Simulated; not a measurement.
An input:

Input:
```yaml
crystal:
  lattice:
    - [0.0, 3.0436571275, 3.0436571275]
    - [3.0436571275, 0.0, 3.0436571275]
    - [3.0436571275, 3.0436571275, 0.0]
  atoms:
    - { symbol: In, position: [0.0, 0.0, 0.0] }
    - { symbol: As, position: [0.75, 0.75, 0.75] }
kpoints:
  mp_grid: { grid: [12, 12, 12] }
  band_path:
    path:
      - [[0.0, 0.0, 0.0], [0.5, 0.0, 0.5], [0.625, 0.25, 0.625]]  # Γ-X-U
      - [[0.375, 0.375, 0.75], [0.0, 0.0, 0.0], [0.5, 0.5, 0.5], [0.5, 0.25, 0.75], [0.5, 0.0, 0.5]]  # K-Γ-L-W-X
    npoints: 18
basis: { xc_grid: 2 }
hamiltonian:
  xc: pbesol
  pseudopotentials: { paw: { folder: ./paw }, kind: paw }
scf:
  n_extra_bands: 8
  convergence: { dr2_threshold: 0.0000000001 }
  occupations: { method: gaussian, width: 0.05 }
checkpoint: { write: metal.run }
output:
  forces: true
  stress: true
  eigenvalues: true
  cutoff_correction: 700 eV
  dos:
    e_range: [-15.0, 12.0]
    de: 0.05
    nscf_kmesh: { grid: [18, 18, 18] }
    projected: { site_lists: { cell: [As, In] } }
```

### Question
How many symmetry operations and irreducible k-points will the run report?

### Answer
24 operations, 72 of 1728 k-points.

### Question
With a cutoff of 420 eV, how many plane waves at Γ?

### Answer
1067.

It took very roughly 26 core-seconds on shared server cores.

Space group F-43m (zinc blende). Symmetry was held in the PBEsol relaxation; of distortions, only those at the zone centre were tested. The measured gap is 0.44 eV (E0, Γ; static lattice; as given in arXiv:2302.06325), which this level misses.

Potentials: the earlier of the program's two PAW sets. The files were generated under PBE; for other functionals the program regenerates the frozen cores, and for LDA and PBEsol the local potential too.

The program is a plane-wave DFT code.
